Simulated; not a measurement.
**SiPHCl+ (triplet): inputs that go wrong**

1 input is run for SiPHCl+ (triplet) as typed; the log has to tell whether the result can be used and what must change.

The runs use an electronic-structure code, Gaussian basis; the settings change from run to run.

26 further runs of the same task are left out: 6 for a known fault of the program, 7 that didn't finish, 13 set aside as unsound or not needed.

## 1. The geometry

The geometry is a PBE0/def2-TZVP stationary point (not a proven minimum) of the parent state, kept for this charge and spin.

4 atoms, charge 1, spin multiplicity 3.

Atoms are counted from 1 here; the program's logs count them from 0.

Bond lengths: Cl1–Si2 2.068 Å, Si2–P3 2.282 Å, P3–H4 1.429 Å. Angles: Cl1–Si2–P3 112.5°, Si2–P3–H4 96.7°.

## 2. Attempt 1

in.yaml reads:

```yaml
crystal:
  periodic: [false, false, false]
  atoms:
    - {symbol: Cl, position_ang: [0.017539, -0.372733, 1.703409]}
    - {symbol: Si, position_ang: [0.019119, 0.850411, 0.036379]}
    - {symbol: P, position_ang: [-0.080618, -0.331858, -1.912861]}
    - {symbol: H, position_ang: [1.327734, -0.387755, -2.147109]}
basis:
  gaussian: {orbitals: cc-pVDZ}
total_charge: 1
magnetization: {spin_polarized: false, initial_magnetization: 2}
correlation: {method: sc_nevpt2, electrons: outside_noble_gas, active_space: {window: {electrons: 4, orbitals: 4}, states: [{multiplicity: 3, irrep: 12, weights: [1]}]}}
```

Run with:

```sh
dft run in.yaml --threads 1 --pin off --events-out ev --progress --plain --max-ram 2393MiB
```

Standard output:

```text
Functional definition: HF
  name "HF"
  cite "Fock, Z. Phys. 61, 126 (1930) doi:10.1007/BF01340294"
  parent pbe
  exchange = exact_x
  correlation = 0
1145 factors; integrals over basis functions are off by at most 1.6e-7 eV
mean field evaluation 1: about -29643.5035 eV, gradient 2.1e1 eV
mean field evaluation 2: about -29643.5340 eV, gradient 2.1e1 eV
mean field evaluation 4: about -29645.4650 eV, gradient 2.2e0 eV
mean field evaluation 8: about -29645.5390 eV, gradient 4.2e-1 eV
mean field evaluation 16: about -29645.5527 eV, gradient 7.3e-6 eV
mean field -29645.55271542 eV, -1089.4539678142 hartree, gradient 7.3e-6 eV, S^2 2.000000; 1 other end points of the search recorded, 0 dependent functions left out
reference -29645.55271542 eV, -1089.4539678142 hartree; 24, 22 occupied and 35, 37 virtual orbitals, 1145 factors
Error: the irrep 12 is not accepted for these orbitals, which take A, or 1 to 1
```

Wall time 1.3 s (1 thread of Arm Neoverse V2, shared host).

Diagnosis: The run stopped with an error. The symmetry label isn't in the molecule's group. To mend it, name an irrep that the log lists.

## 3. How the runs ended

```csv
attempt,level,ended,cause,time
1,"NEVPT2(4,4)/cc-pVDZ",stopped by an error,the symmetry label isn't in the molecule's group,1.3 s
```

1 stopped by an error.
